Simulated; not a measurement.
With r²SCAN (plane waves, PAW), Ni in the fcc (Cu type) structure (Fm-3m) relaxes to a = 3.480 Å. Ni has 12 nearest neighbours from 2.46 Å (cuboctahedral).

Electronic character: metallic (no gap). The magnetic state found is ferromagnetic.

Measured, for comparison: a (Å) 3.508 [static lattice; 0 K; as given in Daniel Mejia-Rodriguez, S. B. Trickey, Physical review. B. (2018), arXiv:1807.09216] against 3.480. The calculation is for a static lattice.

The cell was relaxed with r²SCAN under the symmetry of its start. Magnetic state: ferromagnetic, chosen from 3 collinear starts compared on coarse meshes (ties went to the first, and starts can fall back to one state), not a proven ground state. Textbook magnetic order: ferromagnetic. Other orbital occupations within this spin state were not tried. For itinerant 3d metals, meta-GGAs of the SCAN family and hybrids are commonly reported to give too large moments.

Potentials: the earlier of the program's two PAW sets. The files were generated under PBE; for other functionals the program regenerates the frozen cores, and for LDA and PBEsol the local potential too.
